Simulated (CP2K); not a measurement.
# C3H3NO (oxazole): PBE0/TZV2P-MOLOPT-PBE0-GTH (core potential)

What is the energy change on altering one bond length of C3H3NO (oxazole) at PBE0/TZV2P-MOLOPT-PBE0-GTH (core potential)? 

The results are computed with CP2K 2026.2.

1 further run of the same task is left out (set aside as unsound or not needed).

**The experiment to reproduce.**

From NIST CCCBDB, for the gas: dipole moment 1.5 D.

The results are compared with them further down.

**1. The molecule**

C3H3NO has 8 atoms, charge 0, and is taken as a singlet. SMILES: `c1cocn1`. Geometry: relaxed at PBE0-D4/def2-TZVP.

Bond lengths: C1–C2 1.348 Å, C2–O3 1.358 Å, O3–C4 1.344 Å, C1–N5 1.382 Å, C4–N5 1.285 Å, C1–H6 1.078 Å, C2–H7 1.076 Å, C4–H8 1.079 Å. Some angles: C1–C2–O3 107.9°, C2–C1–N5 109.0°, C2–O3–C4 104.3°, O3–C4–N5 114.7°, C1–N5–C4 104.2°, C1–C2–H7 135.2°, O3–C2–H7 117.0°, C2–C1–H6 129.0°, N5–C1–H6 122.1°, O3–C4–H8 116.9°.

**2. The energy at PBE0/TZV2P-MOLOPT-PBE0-GTH (core potential)**

Input file calc.inp:

```
&GLOBAL
  PROJECT_NAME calc
  RUN_TYPE ENERGY
  PRINT_LEVEL MEDIUM
&END GLOBAL
&FORCE_EVAL
  METHOD QS
  &DFT
    BASIS_SET_FILE_NAME BASIS_MOLOPT_UZH
    BASIS_SET_FILE_NAME BASIS_ADMM_UZH
    POTENTIAL_FILE_NAME POTENTIAL_UZH
    CHARGE 0
    MULTIPLICITY 1
    &QS
      METHOD GPW
      EPS_DEFAULT 1.0E-10
    &END QS
    &MGRID
      CUTOFF 400
      REL_CUTOFF 50
      NGRIDS 4
    &END MGRID
    &POISSON
      PERIODIC NONE
      POISSON_SOLVER MULTIPOLE
    &END POISSON
    &SCF
      SCF_GUESS ATOMIC
      EPS_SCF 1.0E-06
      MAX_SCF 80
      ADDED_MOS 5
      &DIAGONALIZATION
        ALGORITHM STANDARD
      &END DIAGONALIZATION
      &MIXING
        METHOD DIRECT_P_MIXING
        ALPHA 0.4
      &END MIXING
    &END SCF
    &XC
      &XC_FUNCTIONAL
        &PBE
          SCALE_X 0.75
          SCALE_C 1.0
        &END PBE
      &END XC_FUNCTIONAL
      &HF
        FRACTION 0.25
        &SCREENING
          EPS_SCHWARZ 1.0E-09
          SCREEN_ON_INITIAL_P F
        &END SCREENING
        &INTERACTION_POTENTIAL
          POTENTIAL_TYPE COULOMB
        &END INTERACTION_POTENTIAL
        &MEMORY
          MAX_MEMORY 1050
        &END MEMORY
      &END HF
    &END XC
    &AUXILIARY_DENSITY_MATRIX_METHOD
      ADMM_TYPE ADMMS
      EXCH_CORRECTION_FUNC PBEX
    &END AUXILIARY_DENSITY_MATRIX_METHOD
    &PRINT
      &MOMENTS
        PERIODIC F
        REFERENCE COM
        MAX_MOMENT 1
      &END MOMENTS
      &MO ON
        ENERGIES T
        OCCUPATION_NUMBERS T
        NDIGITS 6
        &EACH
          QS_SCF 0
        &END EACH
        ADD_LAST NUMERIC
      &END MO
      &HIRSHFELD OFF
      &END HIRSHFELD
    &END PRINT
  &END DFT
  &SUBSYS
    &CELL
      ABC [angstrom] 10.4 10.7 8.5
      PERIODIC NONE
    &END CELL
    &COORD
      C     -0.061900     0.929600     0.395600
      C      1.003400     0.196300     0.014100
      O      0.543600    -0.991000    -0.459600
      C     -0.792200    -0.904500    -0.335200
      N     -1.214100     0.202900     0.162800
      H     -0.086300     1.920900     0.818200
      H      2.069100     0.345200     0.007300
      H     -1.369200    -1.756600    -0.659100
    &END COORD
    &TOPOLOGY
      &CENTER_COORDINATES
      &END CENTER_COORDINATES
    &END TOPOLOGY
    &KIND C
      BASIS_SET ORB TZV2P-MOLOPT-PBE0-GTH-q4
      BASIS_SET AUX_FIT admm-tzp-q4
      POTENTIAL GTH-PBE0-q4
    &END KIND
    &KIND O
      BASIS_SET ORB TZV2P-MOLOPT-PBE0-GTH-q6
      BASIS_SET AUX_FIT admm-tzp-q6
      POTENTIAL GTH-PBE0-q6
    &END KIND
    &KIND N
      BASIS_SET ORB TZV2P-MOLOPT-PBE0-GTH-q5
      BASIS_SET AUX_FIT admm-tzp-q5
      POTENTIAL GTH-PBE0-q5
    &END KIND
    &KIND H
      BASIS_SET ORB TZV2P-MOLOPT-PBE0-GTH-q1
      BASIS_SET AUX_FIT admm-tzp-q1
      POTENTIAL GTH-PBE0-q1
    &END KIND
  &END SUBSYS
&END FORCE_EVAL
```

Launch:

```sh
$ OMP_NUM_THREADS=1 cp2k.psmp -i calc.inp -o calc.out
```

Standard output:

```text
CP2K| version string:                                       CP2K version 2026.2
[...]
 GLOBAL| Method name                                                        CP2K
[...]
 GLOBAL| Run type                                                         ENERGY
[...]
 DFT| Spin restricted Kohn-Sham (RKS) calculation                            RKS
 DFT| Multiplicity                                                             1
[...]
 DFT| Charge                                                                   0
[...]
 FUNCTIONAL| PBE:
 QS| Method:                                                                 GPW
[...]
 QS| Density cutoff [a.u.]:                                                200.0
[...]
 QS| Relative density cutoff [a.u.]:                                        25.0
[...]
                             - Atoms:                                          8
[...]
                             - Spherical basis functions:                    187
[...]
 Number of electrons:                                                         26
[...]
     1 P_Mix/Diag. 0.40E+00    3.8     2.13929495       -41.1000584009 -4.11E+01
[...]
    16 DIIS/Diag.  0.98E-06    2.1     0.00000086       -44.7579662335 -1.95E-11
  *** SCF run converged in    16 steps ***
[...]
  Overlap energy of the core charge distribution:               0.00000261542548
  Self energy of the core charge distribution:               -110.01941770730953
  Core Hamiltonian energy:                                     33.03286734664345
  Hartree energy:                                              44.50425800264014
  Exchange-correlation energy:                                 -9.46485773373694
  Hartree-Fock Exchange energy:                                -2.81081875718054
  Total energy:                                               -44.75796623351793
[...]
                     Mulliken Population Analysis
 #  Atom  Element  Kind  Atomic population                           Net charge
       1     C        1          4.027572                             -0.027572
       2     C        1          3.982979                              0.017021
       3     O        2          6.137261                             -0.137261
       4     C        1          3.902710                              0.097290
       5     N        3          5.183491                             -0.183491
       6     H        4          0.928831                              0.071169
       7     H        4          0.919371                              0.080629
       8     H        4          0.917785                              0.082215
 # Total charge                             26.000000                 -0.000000
[...]
  Dipole moment [Debye]
    X=  0.1565208E+01 Y= -0.2355161E+00 Z= -0.2062488E+00  Total=      1.5962089
 ENERGY| Total FORCE_EVAL ( QS ) energy [hartree]            -44.757966233517926
[...]
```

Wall time 37 s (1 thread of Arm Neoverse V2, shared host); peak memory 0.94 GiB.

**3. The distorted shape**

Input file run.inp:

```
&GLOBAL
  PROJECT run
  RUN_TYPE ENERGY
  PRINT_LEVEL MEDIUM
&END GLOBAL

&FORCE_EVAL
  METHOD QS
  &DFT
    BASIS_SET_FILE_NAME BASIS_MOLOPT_UZH
    BASIS_SET_FILE_NAME BASIS_ADMM_UZH
    POTENTIAL_FILE_NAME POTENTIAL_UZH
    CHARGE 0
    MULTIPLICITY 1
    &QS
      METHOD GPW
      EPS_DEFAULT 1.0E-10
    &END QS
    &MGRID
      CUTOFF 400
      REL_CUTOFF 50
      NGRIDS 4
    &END MGRID
    &POISSON
      PERIODIC NONE
      POISSON_SOLVER MULTIPOLE
    &END POISSON
    # SCF settings
    &SCF
      SCF_GUESS ATOMIC
      EPS_SCF 1.0E-06
      MAX_SCF 30
      &OT ON
        MINIMIZER DIIS
        PRECONDITIONER FULL_ALL
      &END OT
      &OUTER_SCF
        EPS_SCF 1.0E-06
        MAX_SCF 5
      &END OUTER_SCF
    &END SCF
    # exchange and correlation
    &XC
      &XC_FUNCTIONAL
        &PBE
          SCALE_X 0.75
          SCALE_C 1.0
        &END PBE
      &END XC_FUNCTIONAL
      &HF
        FRACTION 0.25
        &SCREENING
          EPS_SCHWARZ 1.0E-09
          SCREEN_ON_INITIAL_P F
        &END SCREENING
        &INTERACTION_POTENTIAL
          POTENTIAL_TYPE COULOMB
        &END INTERACTION_POTENTIAL
        &MEMORY
          MAX_MEMORY 1050
        &END MEMORY
      &END HF
    &END XC
    &AUXILIARY_DENSITY_MATRIX_METHOD
      ADMM_TYPE ADMMS
      EXCH_CORRECTION_FUNC PBEX
    &END AUXILIARY_DENSITY_MATRIX_METHOD
    # extra output
    &PRINT
      &MOMENTS
        PERIODIC F
        REFERENCE COM
        MAX_MOMENT 1
      &END MOMENTS
      &MO_CUBES
        NLUMO 3
        NHOMO -1
        WRITE_CUBE F
      &END MO_CUBES
      &HIRSHFELD OFF
      &END HIRSHFELD
    &END PRINT
  &END DFT
  &SUBSYS
    &CELL
      ABC [angstrom] 10.4 11.5 8.8
      PERIODIC NONE
    &END CELL
    &COORD
      C     -0.042380     0.136573     0.057526
      C      1.022920    -0.596727    -0.323974
      O      0.563120    -1.784027    -0.797674
      C     -0.772680    -1.697527    -0.673274
      N     -1.194580    -0.590127    -0.175274
      H     -0.086300     1.920900     0.818200
      H      2.088620    -0.447827    -0.330774
      H     -1.349680    -2.549627    -0.997174
    &END COORD
    &TOPOLOGY
      &CENTER_COORDINATES
      &END CENTER_COORDINATES
    &END TOPOLOGY
    &KIND C
      BASIS_SET ORB TZV2P-MOLOPT-PBE0-GTH-q4
      BASIS_SET AUX_FIT admm-tzp-q4
      POTENTIAL GTH-PBE0-q4
    &END KIND
    &KIND O
      BASIS_SET ORB TZV2P-MOLOPT-PBE0-GTH-q6
      BASIS_SET AUX_FIT admm-tzp-q6
      POTENTIAL GTH-PBE0-q6
    &END KIND
    &KIND N
      BASIS_SET ORB TZV2P-MOLOPT-PBE0-GTH-q5
      BASIS_SET AUX_FIT admm-tzp-q5
      POTENTIAL GTH-PBE0-q5
    &END KIND
    &KIND H
      BASIS_SET ORB TZV2P-MOLOPT-PBE0-GTH-q1
      BASIS_SET AUX_FIT admm-tzp-q1
      POTENTIAL GTH-PBE0-q1
    &END KIND
  &END SUBSYS
&END FORCE_EVAL
```

Launch:

```sh
$ OMP_NUM_THREADS=1 cp2k.psmp run.inp > run.out
```

Standard output, shortened:

```text
CP2K| version string:                                       CP2K version 2026.2
[...]
 GLOBAL| Method name                                                        CP2K
[...]
 GLOBAL| Run type                                                         ENERGY
[...]
 DFT| Spin restricted Kohn-Sham (RKS) calculation                            RKS
 DFT| Multiplicity                                                             1
[...]
 DFT| Charge                                                                   0
[...]
 FUNCTIONAL| PBE:
 QS| Method:                                                                 GPW
[...]
 QS| Density cutoff [a.u.]:                                                200.0
[...]
 QS| Relative density cutoff [a.u.]:                                        25.0
[...]
                             - Atoms:                                          8
[...]
                             - Spherical basis functions:                    187
[...]
 Number of electrons:                                                         26
[...]
     1 OT DIIS     0.15E+00    3.8     0.12091765       -41.1572679799 -4.12E+01
[...]
    13 OT DIIS     0.15E+00    2.2     0.00000071       -44.6160025628 -5.71E-10
  *** SCF run converged in    13 steps ***
[...]
  Overlap energy of the core charge distribution:               0.00000212741119
  Self energy of the core charge distribution:               -110.01941770730953
  Core Hamiltonian energy:                                     32.62214223210633
  Hartree energy:                                              44.86474020426441
  Exchange-correlation energy:                                 -9.32773431476338
  Hartree-Fock Exchange energy:                                -2.75573510454486
  Total energy:                                               -44.61600256283586
[...]
                     Mulliken Population Analysis
 #  Atom  Element  Kind  Atomic population                           Net charge
       1     C        1          4.131071                             -0.131071
       2     C        1          3.973456                              0.026544
       3     O        2          6.125480                             -0.125480
[...]
  Dipole moment [Debye]
    X=  0.1419780E+01 Y= -0.6011691E+00 Z= -0.3559407E+00  Total=      1.5823630
[...]
 HOMO - LUMO gap [eV] :    5.293634
 ENERGY| Total FORCE_EVAL ( QS ) energy [hartree]            -44.616002562835860
[...]
```

Wall time 98 s (1 thread of Arm Neoverse V2, shared host); peak memory 0.98 GiB.

**4. Results**

At PBE0/TZV2P-MOLOPT-PBE0-GTH (core potential):

| quantity | value |
| --- | --- |
| first shape: total energy | -44.75797 Eh |
| first shape: dipole moment | 1.60 D |
| first shape: HOMO energy | -7.39 eV |
| first shape: LUMO energy | -0.17 eV |
| first shape: HOMO–LUMO gap | 7.22 eV |
| distorted shape: total energy | -44.61600 Eh |
| distorted shape: dipole moment | 1.58 D |
| distorted shape: HOMO energy | -7.53 eV |
| distorted shape: LUMO energy | -2.24 eV |
| distorted shape: HOMO–LUMO gap | 5.29 eV |
| energy change with the C1–H6 bond stretched from 1.078 to 1.940 Å | 3.863 eV |

**Reading.** With the C1–H6 bond stretched from 1.078 to 1.940 Å the energy rises by 3.86 eV (373 kJ/mol). A restricted reference can't describe the breaking bond well at this length. The measured dipole moment is 1.50 D (NIST CCCBDB); the computed value is 0.10 D (6 %) too high.
